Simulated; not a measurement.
# AlH2+ (triplet): SPW92, PBE, r2SCAN, PBE0 over a scan of the scale of all distances, aug-cc-pVTZ, part 2 of 3

Gaussian basis; aug-cc-pVTZ, all electrons in the functionals. The steps go on from the part before.

## 18. r2SCAN, 0.894

Input file in.yaml:

```yaml
crystal:
  periodic: [false, false, false]
  atoms:
    - {symbol: Al, position_ang: [0.000000, 0.000000, -0.091273]}
    - {symbol: H, position_ang: [0.000000, 0.804224, 1.221647]}
    - {symbol: H, position_ang: [0.000000, -0.804224, 1.221647]}
basis:
  gaussian: {orbitals: aug-cc-pVTZ}
total_charge: 1
magnetization: {spin_polarized: true, initial_magnetization: 2}
hamiltonian: {xc: {name: r2SCAN}}
output: {forces: true}
```

Started as:

```console
$ dft run in.yaml --threads 1 --pin off --events-out ev --progress --plain --max-ram 2393MiB
```

Standard output:

```text
Functional definition: r2SCAN
  name "r2SCAN"
  cite "Furness, Kaplan, Ning, Perdew & Sun, J. Phys. Chem. Lett. 11, 8208 (2020) doi:10.1021/acs.jpclett.0c02405"
  cite "Furness, Kaplan, Ning, Perdew & Sun, J. Phys. Chem. Lett. 11, 9248 (2020) doi:10.1021/acs.jpclett.0c03077"
  parent r2scan
  parameter k0 = 0.174
  parameter k1 = 0.065
  parameter a1 = 4.9479
  exchange = r2scan_x(k0 = k0, k1 = k1, a1 = a1)
  correlation = r2scan_c
480 factors; their error is unknown
mean field evaluation 1: about -6615.7427 eV, gradient 1.0e1 eV
mean field evaluation 2: about -6616.4011 eV, gradient 6.2e0 eV
mean field evaluation 4: about -6616.8182 eV, gradient 2.9e-1 eV
mean field evaluation 8: about -6616.8102 eV, gradient 2.4e-3 eV
mean field -6616.81018174 eV, -243.1632891439 hartree, gradient 1.5e-5 eV, S^2 2.008364; 0 other end points of the search recorded, 0 dependent functions left out
the calculation of the forces begins
reference -6616.81019250 eV, -243.1632895393 hartree; 8, 6 occupied and 88, 90 virtual orbitals, 480 factors
Total energy: -6616.81019250 eV, -243.1632895393 hartree
Atom 0 at     0.000000     0.000000    -0.091273 Å, force     0.000000     0.000000    -3.483621 eV/Å
Atom 1 at     0.000000     0.804224     1.221647 Å, force     0.000000     0.867253     1.741811 eV/Å
Atom 2 at     0.000000    -0.804224     1.221647 Å, force     0.000000    -0.867253     1.741811 eV/Å
Dipole moment:    -0.000000     0.000000    -0.042561 e Å
```

Run time: 7.5 s. Hardware: 1 thread of Intel Xeon at 2.50GHz, shared host.

From the report: ⟨S²⟩ of the determinant 2.008 (pure triplet: 2.00).

## 19. r2SCAN, 1.000

Input file in.yaml:

```yaml
crystal:
  periodic: [false, false, false]
  atoms:
    - {symbol: Al, position_ang: [0.000000, 0.000000, -0.102095]}
    - {symbol: H, position_ang: [0.000000, 0.899579, 1.366496]}
    - {symbol: H, position_ang: [0.000000, -0.899579, 1.366496]}
basis:
  gaussian: {orbitals: aug-cc-pVTZ}
total_charge: 1
magnetization: {spin_polarized: true, initial_magnetization: 2}
hamiltonian: {xc: {name: r2SCAN}}
output: {forces: true}
```

The command is unchanged.

Standard output:

```text
Functional definition: r2SCAN
  name "r2SCAN"
  cite "Furness, Kaplan, Ning, Perdew & Sun, J. Phys. Chem. Lett. 11, 8208 (2020) doi:10.1021/acs.jpclett.0c02405"
  cite "Furness, Kaplan, Ning, Perdew & Sun, J. Phys. Chem. Lett. 11, 9248 (2020) doi:10.1021/acs.jpclett.0c03077"
  parent r2scan
  parameter k0 = 0.174
  parameter k1 = 0.065
  parameter a1 = 4.9479
  exchange = r2scan_x(k0 = k0, k1 = k1, a1 = a1)
  correlation = r2scan_c
480 factors; their error is unknown
mean field evaluation 1: about -6616.1239 eV, gradient 9.3e0 eV
mean field evaluation 2: about -6616.5746 eV, gradient 6.7e0 eV
mean field evaluation 4: about -6617.1295 eV, gradient 3.5e-1 eV
mean field evaluation 8: about -6617.1234 eV, gradient 4.4e-3 eV
mean field -6617.12336468 eV, -243.1747984049 hartree, gradient 1.8e-5 eV, S^2 2.014048; 0 other end points of the search recorded, 0 dependent functions left out
the calculation of the forces begins
reference -6617.12337566 eV, -243.1747988082 hartree; 8, 6 occupied and 88, 90 virtual orbitals, 480 factors
Total energy: -6617.12337566 eV, -243.1747988082 hartree
Atom 0 at     0.000000     0.000000    -0.102095 Å, force    -0.000000     0.000000    -0.067795 eV/Å
Atom 1 at     0.000000     0.899579     1.366496 Å, force     0.000000    -0.000968     0.033898 eV/Å
Atom 2 at     0.000000    -0.899579     1.366496 Å, force     0.000000     0.000968     0.033898 eV/Å
Dipole moment:    -0.000000     0.000000    -0.058244 e Å
```

Run time: 8.5 s. Hardware: 1 thread of Intel Xeon at 2.50GHz, shared host.

From the report: ⟨S²⟩ of the determinant 2.014 (pure triplet: 2.00).

## 20. r2SCAN, 1.125

Input file in.yaml:

```yaml
crystal:
  periodic: [false, false, false]
  atoms:
    - {symbol: Al, position_ang: [0.000000, 0.000000, -0.114857]}
    - {symbol: H, position_ang: [0.000000, 1.012026, 1.537308]}
    - {symbol: H, position_ang: [0.000000, -1.012026, 1.537308]}
basis:
  gaussian: {orbitals: aug-cc-pVTZ}
total_charge: 1
magnetization: {spin_polarized: true, initial_magnetization: 2}
hamiltonian: {xc: {name: r2SCAN}}
```

Same command.

Standard output (excerpt; [...] marks lines left out):

```text
Functional definition: r2SCAN
  name "r2SCAN"
  cite "Furness, Kaplan, Ning, Perdew & Sun, J. Phys. Chem. Lett. 11, 8208 (2020) doi:10.1021/acs.jpclett.0c02405"
  cite "Furness, Kaplan, Ning, Perdew & Sun, J. Phys. Chem. Lett. 11, 9248 (2020) doi:10.1021/acs.jpclett.0c03077"
  parent r2scan
[...]
480 factors; their error is unknown
[...]
mean field -6616.91758102 eV, -243.1672359946 hartree, gradient 1.6e-5 eV, S^2 2.026266; 0 other end points of the search recorded, 0 dependent functions left out
reference -6616.91759253 eV, -243.1672364178 hartree; 8, 6 occupied and 88, 90 virtual orbitals, 480 factors
Total energy: -6616.91759253 eV, -243.1672364178 hartree
```

Run time: 7.5 s. Hardware: 1 thread of Intel Xeon at 2.50GHz, shared host.

From the report: ⟨S²⟩ of the determinant 2.026 (pure triplet: 2.00).

From 1.000: +4.7 kcal/mol.

## 21. r2SCAN, 1.318

Input file in.yaml:

```yaml
crystal:
  periodic: [false, false, false]
  atoms:
    - {symbol: Al, position_ang: [0.000000, 0.000000, -0.134562]}
    - {symbol: H, position_ang: [0.000000, 1.185645, 1.801041]}
    - {symbol: H, position_ang: [0.000000, -1.185645, 1.801041]}
basis:
  gaussian: {orbitals: aug-cc-pVTZ}
total_charge: 1
magnetization: {spin_polarized: true, initial_magnetization: 2}
hamiltonian: {xc: {name: r2SCAN}}
```

Launched as before.

Standard output (excerpt; [...] marks lines left out):

```text
Functional definition: r2SCAN
  name "r2SCAN"
  cite "Furness, Kaplan, Ning, Perdew & Sun, J. Phys. Chem. Lett. 11, 8208 (2020) doi:10.1021/acs.jpclett.0c02405"
  cite "Furness, Kaplan, Ning, Perdew & Sun, J. Phys. Chem. Lett. 11, 9248 (2020) doi:10.1021/acs.jpclett.0c03077"
  parent r2scan
[...]
480 factors; their error is unknown
[...]
mean field -6616.33533573 eV, -243.1458388750 hartree, gradient 5.0e-5 eV, S^2 2.041625; 0 other end points of the search recorded, 0 dependent functions left out
reference -6616.33534868 eV, -243.1458393509 hartree; 8, 6 occupied and 88, 90 virtual orbitals, 480 factors
Total energy: -6616.33534868 eV, -243.1458393509 hartree
```

It took 5.5 s on 1 thread of Intel Xeon at 2.50GHz, shared host.

From the report: ⟨S²⟩ of the determinant 2.042 (pure triplet: 2.00).

From 1.000: +18.2 kcal/mol.

## 22. r2SCAN, 1.511

Input file in.yaml:

```yaml
crystal:
  periodic: [false, false, false]
  atoms:
    - {symbol: Al, position_ang: [0.000000, 0.000000, -0.154266]}
    - {symbol: H, position_ang: [0.000000, 1.359264, 2.064775]}
    - {symbol: H, position_ang: [0.000000, -1.359264, 2.064775]}
basis:
  gaussian: {orbitals: aug-cc-pVTZ}
total_charge: 1
magnetization: {spin_polarized: true, initial_magnetization: 2}
hamiltonian: {xc: {name: r2SCAN}}
output: {forces: true}
```

The command is unchanged.

Standard output:

```text
Functional definition: r2SCAN
  name "r2SCAN"
  cite "Furness, Kaplan, Ning, Perdew & Sun, J. Phys. Chem. Lett. 11, 8208 (2020) doi:10.1021/acs.jpclett.0c02405"
  cite "Furness, Kaplan, Ning, Perdew & Sun, J. Phys. Chem. Lett. 11, 9248 (2020) doi:10.1021/acs.jpclett.0c03077"
  parent r2scan
  parameter k0 = 0.174
  parameter k1 = 0.065
  parameter a1 = 4.9479
  exchange = r2scan_x(k0 = k0, k1 = k1, a1 = a1)
  correlation = r2scan_c
480 factors; their error is unknown
mean field evaluation 1: about -6614.7010 eV, gradient 7.2e0 eV
mean field evaluation 2: about -6614.6919 eV, gradient 8.5e0 eV
mean field evaluation 4: about -6615.9028 eV, gradient 3.2e-1 eV
mean field evaluation 8: about -6615.8970 eV, gradient 1.1e-2 eV
mean field evaluation 16: about -6615.8970 eV, gradient 3.3e-5 eV
mean field -6615.89703397 eV, -243.1297315823 hartree, gradient 3.3e-5 eV, S^2 2.030972; 0 other end points of the search recorded, 0 dependent functions left out
the calculation of the forces begins
reference -6615.89704857 eV, -243.1297321188 hartree; 8, 6 occupied and 88, 90 virtual orbitals, 480 factors
Total energy: -6615.89704857 eV, -243.1297321188 hartree
Atom 0 at     0.000000     0.000000    -0.154266 Å, force     0.000000     0.000000     0.951453 eV/Å
Atom 1 at     0.000000     1.359264     2.064775 Å, force     0.000000    -0.184108    -0.475727 eV/Å
Atom 2 at     0.000000    -1.359264     2.064775 Å, force    -0.000000     0.184108    -0.475727 eV/Å
Dipole moment:     0.000000    -0.000000    -0.002114 e Å
```

It took 7.5 s on 1 thread of Intel Xeon at 2.50GHz, shared host.

From the report: ⟨S²⟩ of the determinant 2.031 (pure triplet: 2.00).

From 1.000: +28.3 kcal/mol.

## 23. r2SCAN, 1.755

Input file in.yaml:

```yaml
crystal:
  periodic: [false, false, false]
  atoms:
    - {symbol: Al, position_ang: [0.000000, 0.000000, -0.179177]}
    - {symbol: H, position_ang: [0.000000, 1.578761, 2.398200]}
    - {symbol: H, position_ang: [0.000000, -1.578761, 2.398200]}
basis:
  gaussian: {orbitals: aug-cc-pVTZ}
total_charge: 1
magnetization: {spin_polarized: true, initial_magnetization: 2}
hamiltonian: {xc: {name: r2SCAN}}
output: {forces: true}
```

Same command.

Standard output:

```text
Functional definition: r2SCAN
  name "r2SCAN"
  cite "Furness, Kaplan, Ning, Perdew & Sun, J. Phys. Chem. Lett. 11, 8208 (2020) doi:10.1021/acs.jpclett.0c02405"
  cite "Furness, Kaplan, Ning, Perdew & Sun, J. Phys. Chem. Lett. 11, 9248 (2020) doi:10.1021/acs.jpclett.0c03077"
  parent r2scan
  parameter k0 = 0.174
  parameter k1 = 0.065
  parameter a1 = 4.9479
  exchange = r2scan_x(k0 = k0, k1 = k1, a1 = a1)
  correlation = r2scan_c
480 factors; their error is unknown
mean field evaluation 1: about -6614.9789 eV, gradient 5.1e0 eV
mean field evaluation 2: about -6615.3341 eV, gradient 4.0e0 eV
mean field evaluation 4: about -6615.6109 eV, gradient 1.5e-1 eV
mean field evaluation 8: about -6615.6052 eV, gradient 1.8e-2 eV
mean field evaluation 16: about -6615.6052 eV, gradient 1.6e-5 eV
mean field -6615.60523888 eV, -243.1190083107 hartree, gradient 1.6e-5 eV, S^2 2.008398; 0 other end points of the search recorded, 0 dependent functions left out
the calculation of the forces begins
reference -6615.60525475 eV, -243.1190088939 hartree; 8, 6 occupied and 88, 90 virtual orbitals, 480 factors
Total energy: -6615.60525475 eV, -243.1190088939 hartree
Atom 0 at     0.000000     0.000000    -0.179177 Å, force     0.000000    -0.000000     0.421831 eV/Å
Atom 1 at     0.000000     1.578761     2.398200 Å, force    -0.000000    -0.088517    -0.210916 eV/Å
Atom 2 at     0.000000    -1.578761     2.398200 Å, force    -0.000000     0.088517    -0.210916 eV/Å
Dipole moment:    -0.000000     0.000000    -0.062343 e Å
```

It took 7.5 s on 1 thread of Intel Xeon at 2.50GHz, shared host.

From the report: ⟨S²⟩ of the determinant 2.008 (pure triplet: 2.00).

From 1.000: +35.0 kcal/mol.

## 24. r2SCAN, 1.965

Input file in.yaml:

```yaml
crystal:
  periodic: [false, false, false]
  atoms:
    - {symbol: Al, position_ang: [0.000000, 0.000000, -0.200617]}
    - {symbol: H, position_ang: [0.000000, 1.767673, 2.685164]}
    - {symbol: H, position_ang: [0.000000, -1.767673, 2.685164]}
basis:
  gaussian: {orbitals: aug-cc-pVTZ}
total_charge: 1
magnetization: {spin_polarized: true, initial_magnetization: 2}
hamiltonian: {xc: {name: r2SCAN}}
output: {forces: true}
```

The command is unchanged.

Standard output:

```text
Functional definition: r2SCAN
  name "r2SCAN"
  cite "Furness, Kaplan, Ning, Perdew & Sun, J. Phys. Chem. Lett. 11, 8208 (2020) doi:10.1021/acs.jpclett.0c02405"
  cite "Furness, Kaplan, Ning, Perdew & Sun, J. Phys. Chem. Lett. 11, 9248 (2020) doi:10.1021/acs.jpclett.0c03077"
  parent r2scan
  parameter k0 = 0.174
  parameter k1 = 0.065
  parameter a1 = 4.9479
  exchange = r2scan_x(k0 = k0, k1 = k1, a1 = a1)
  correlation = r2scan_c
480 factors; their error is unknown
mean field evaluation 1: about -6615.2070 eV, gradient 3.4e0 eV
mean field evaluation 2: about -6615.4113 eV, gradient 2.1e0 eV
mean field evaluation 4: about -6615.4885 eV, gradient 7.0e-2 eV
mean field evaluation 8: about -6615.4827 eV, gradient 3.6e-3 eV
mean field evaluation 16: about -6615.4827 eV, gradient 3.7e-5 eV
mean field -6615.48270494 eV, -243.1145052713 hartree, gradient 3.7e-5 eV, S^2 2.001858; 0 other end points of the search recorded, 0 dependent functions left out
the calculation of the forces begins
reference -6615.48272177 eV, -243.1145058897 hartree; 8, 6 occupied and 88, 90 virtual orbitals, 480 factors
Total energy: -6615.48272177 eV, -243.1145058897 hartree
Atom 0 at     0.000000     0.000000    -0.200617 Å, force    -0.000000     0.000000     0.228583 eV/Å
Atom 1 at     0.000000     1.767673     2.685164 Å, force     0.000000    -0.056226    -0.114292 eV/Å
Atom 2 at     0.000000    -1.767673     2.685164 Å, force    -0.000000     0.056226    -0.114292 eV/Å
Dipole moment:     0.000000     0.000000    -0.159136 e Å
```

Run time: 6.5 s. Hardware: 1 thread of Intel Xeon at 2.50GHz, shared host.

From the report: ⟨S²⟩ of the determinant 2.002 (pure triplet: 2.00).

From 1.000: +37.8 kcal/mol.

## 25. r2SCAN, 2.414

Input file in.yaml:

```yaml
crystal:
  periodic: [false, false, false]
  atoms:
    - {symbol: Al, position_ang: [0.000000, 0.000000, -0.246458]}
    - {symbol: H, position_ang: [0.000000, 2.171584, 3.298720]}
    - {symbol: H, position_ang: [0.000000, -2.171584, 3.298720]}
basis:
  gaussian: {orbitals: aug-cc-pVTZ}
total_charge: 1
magnetization: {spin_polarized: true, initial_magnetization: 2}
hamiltonian: {xc: {name: r2SCAN}}
output: {forces: true}
```

Launched as before.

Standard output:

```text
Functional definition: r2SCAN
  name "r2SCAN"
  cite "Furness, Kaplan, Ning, Perdew & Sun, J. Phys. Chem. Lett. 11, 8208 (2020) doi:10.1021/acs.jpclett.0c02405"
  cite "Furness, Kaplan, Ning, Perdew & Sun, J. Phys. Chem. Lett. 11, 9248 (2020) doi:10.1021/acs.jpclett.0c03077"
  parent r2scan
  parameter k0 = 0.174
  parameter k1 = 0.065
  parameter a1 = 4.9479
  exchange = r2scan_x(k0 = k0, k1 = k1, a1 = a1)
  correlation = r2scan_c
480 factors; their error is unknown
mean field evaluation 1: about -6615.2931 eV, gradient 2.1e0 eV
mean field evaluation 2: about -6615.3507 eV, gradient 1.1e0 eV
mean field evaluation 4: about -6615.3684 eV, gradient 3.4e-2 eV
mean field evaluation 8: about -6615.3626 eV, gradient 1.7e-3 eV
mean field -6615.36263919 eV, -243.1100929366 hartree, gradient 3.9e-5 eV, S^2 2.000079; 0 other end points of the search recorded, 0 dependent functions left out
the calculation of the forces begins
reference -6615.36265994 eV, -243.1100936991 hartree; 8, 6 occupied and 88, 90 virtual orbitals, 480 factors
Total energy: -6615.36265994 eV, -243.1100936991 hartree
Atom 0 at     0.000000     0.000000    -0.246458 Å, force     0.000000     0.000000     0.074248 eV/Å
Atom 1 at     0.000000     2.171584     3.298720 Å, force    -0.000000    -0.021832    -0.037124 eV/Å
Atom 2 at     0.000000    -2.171584     3.298720 Å, force    -0.000000     0.021832    -0.037124 eV/Å
Dipole moment:    -0.000000    -0.000000    -0.348845 e Å
```

Run time: 9.1 s. Hardware: 1 thread of Intel Xeon at 2.50GHz, shared host.

From the report: ⟨S²⟩ of the determinant 2.000 (pure triplet: 2.00).

From 1.000: +40.6 kcal/mol.

## 26. PBE0, 0.894

Input file in.yaml:

```yaml
crystal:
  periodic: [false, false, false]
  atoms:
    - {symbol: Al, position_ang: [0.000000, 0.000000, -0.091273]}
    - {symbol: H, position_ang: [0.000000, 0.804224, 1.221647]}
    - {symbol: H, position_ang: [0.000000, -0.804224, 1.221647]}
basis:
  gaussian: {orbitals: aug-cc-pVTZ}
total_charge: 1
magnetization: {spin_polarized: true, initial_magnetization: 2}
hamiltonian: {xc: {name: PBE0}}
output: {forces: true, orbitals: {seedname: orbitals}}
```

Launched as before.

Standard output (excerpt; [...] marks lines left out):

```text
Functional definition: PBE0
  name "PBE0"
  cite "Adamo & Barone, J. Chem. Phys. 110, 6158 (1999) doi:10.1063/1.478522"
  cite "Perdew, Burke & Ernzerhof, Phys. Rev. Lett. 77, 3865 (1996) doi:10.1103/PhysRevLett.77.3865"
  parent pbe
[...]
483 factors; their error is unknown
[...]
mean field -6614.30662242 eV, -243.0712850358 hartree, gradient 1.6e-5 eV, S^2 2.006299; 0 other end points of the search recorded, 0 dependent functions left out
[...]
reference -6614.30664574 eV, -243.0712858929 hartree; 8, 6 occupied and 88, 90 virtual orbitals, 483 factors
Total energy: -6614.30664574 eV, -243.0712858929 hartree
Atom 0 at     0.000000     0.000000    -0.091273 Å, force    -0.000000     0.000000    -3.488734 eV/Å
Atom 1 at     0.000000     0.804224     1.221647 Å, force     0.000000     0.888238     1.744367 eV/Å
Atom 2 at     0.000000    -0.804224     1.221647 Å, force     0.000000    -0.888238     1.744367 eV/Å
Dipole moment:    -0.000000     0.000000    -0.027510 e Å
```

It took 6 s on 1 thread of Intel Xeon at 2.50GHz, shared host.

From the report: ⟨S²⟩ of the determinant 2.006 (pure triplet: 2.00).

## 27. PBE0, 1.000

Input file in.yaml:

```yaml
crystal:
  periodic: [false, false, false]
  atoms:
    - {symbol: Al, position_ang: [0.000000, 0.000000, -0.102095]}
    - {symbol: H, position_ang: [0.000000, 0.899579, 1.366496]}
    - {symbol: H, position_ang: [0.000000, -0.899579, 1.366496]}
basis:
  gaussian: {orbitals: aug-cc-pVTZ}
total_charge: 1
magnetization: {spin_polarized: true, initial_magnetization: 2}
hamiltonian: {xc: {name: PBE0}}
output: {forces: true, orbitals: {seedname: orbitals}}
```

Same command.

Standard output (excerpt; [...] marks lines left out):

```text
Functional definition: PBE0
  name "PBE0"
  cite "Adamo & Barone, J. Chem. Phys. 110, 6158 (1999) doi:10.1063/1.478522"
  cite "Perdew, Burke & Ernzerhof, Phys. Rev. Lett. 77, 3865 (1996) doi:10.1103/PhysRevLett.77.3865"
  parent pbe
[...]
483 factors; their error is unknown
[...]
mean field -6614.62399719 eV, -243.0829483436 hartree, gradient 1.1e-5 eV, S^2 2.010668; 0 other end points of the search recorded, 0 dependent functions left out
[...]
reference -6614.62402102 eV, -243.0829492195 hartree; 8, 6 occupied and 88, 90 virtual orbitals, 483 factors
Total energy: -6614.62402102 eV, -243.0829492195 hartree
Atom 0 at     0.000000     0.000000    -0.102095 Å, force     0.000000     0.000000    -0.072820 eV/Å
Atom 1 at     0.000000     0.899579     1.366496 Å, force     0.000000     0.013036     0.036410 eV/Å
Atom 2 at     0.000000    -0.899579     1.366496 Å, force    -0.000000    -0.013036     0.036410 eV/Å
Dipole moment:    -0.000000     0.000000    -0.041270 e Å
```

Wall time 4.8 s (1 thread of Intel Xeon at 2.50GHz, shared host).

From the report: ⟨S²⟩ of the determinant 2.011 (pure triplet: 2.00).

## 28. PBE0, 1.125

Input file in.yaml:

```yaml
crystal:
  periodic: [false, false, false]
  atoms:
    - {symbol: Al, position_ang: [0.000000, 0.000000, -0.114857]}
    - {symbol: H, position_ang: [0.000000, 1.012026, 1.537308]}
    - {symbol: H, position_ang: [0.000000, -1.012026, 1.537308]}
basis:
  gaussian: {orbitals: aug-cc-pVTZ}
total_charge: 1
magnetization: {spin_polarized: true, initial_magnetization: 2}
hamiltonian: {xc: {name: PBE0}}
output: {orbitals: {seedname: orbitals}}
```

The command is unchanged.

Standard output (excerpt; [...] marks lines left out):

```text
Functional definition: PBE0
  name "PBE0"
  cite "Adamo & Barone, J. Chem. Phys. 110, 6158 (1999) doi:10.1063/1.478522"
  cite "Perdew, Burke & Ernzerhof, Phys. Rev. Lett. 77, 3865 (1996) doi:10.1103/PhysRevLett.77.3865"
  parent pbe
[...]
483 factors; their error is unknown
[...]
mean field -6614.42319040 eV, -243.0755688303 hartree, gradient 1.5e-5 eV, S^2 2.020438; 0 other end points of the search recorded, 0 dependent functions left out
reference -6614.42321556 eV, -243.0755697548 hartree; 8, 6 occupied and 88, 90 virtual orbitals, 483 factors
Total energy: -6614.42321556 eV, -243.0755697548 hartree
```

It took 6 s on 1 thread of Intel Xeon at 2.50GHz, shared host.

From the report: ⟨S²⟩ of the determinant 2.020 (pure triplet: 2.00).

From 1.000: +4.6 kcal/mol.

## 29. PBE0, 1.318

Input file in.yaml:

```yaml
crystal:
  periodic: [false, false, false]
  atoms:
    - {symbol: Al, position_ang: [0.000000, 0.000000, -0.134562]}
    - {symbol: H, position_ang: [0.000000, 1.185645, 1.801041]}
    - {symbol: H, position_ang: [0.000000, -1.185645, 1.801041]}
basis:
  gaussian: {orbitals: aug-cc-pVTZ}
total_charge: 1
magnetization: {spin_polarized: true, initial_magnetization: 2}
hamiltonian: {xc: {name: PBE0}}
output: {orbitals: {seedname: orbitals}}
```

Same command.

Standard output (excerpt; [...] marks lines left out):

```text
Functional definition: PBE0
  name "PBE0"
  cite "Adamo & Barone, J. Chem. Phys. 110, 6158 (1999) doi:10.1063/1.478522"
  cite "Perdew, Burke & Ernzerhof, Phys. Rev. Lett. 77, 3865 (1996) doi:10.1103/PhysRevLett.77.3865"
  parent pbe
[...]
483 factors; their error is unknown
[...]
mean field -6613.89693068 eV, -243.0562291423 hartree, gradient 6.9e-5 eV, S^2 2.032927; 0 other end points of the search recorded, 0 dependent functions left out
reference -6613.89695880 eV, -243.0562301756 hartree; 8, 6 occupied and 88, 90 virtual orbitals, 483 factors
Total energy: -6613.89695880 eV, -243.0562301756 hartree
```

Run time: 3.7 s. Hardware: 1 thread of Intel Xeon at 2.50GHz, shared host.

From the report: ⟨S²⟩ of the determinant 2.033 (pure triplet: 2.00).

From 1.000: +16.8 kcal/mol.

[end of part 2 of 3]
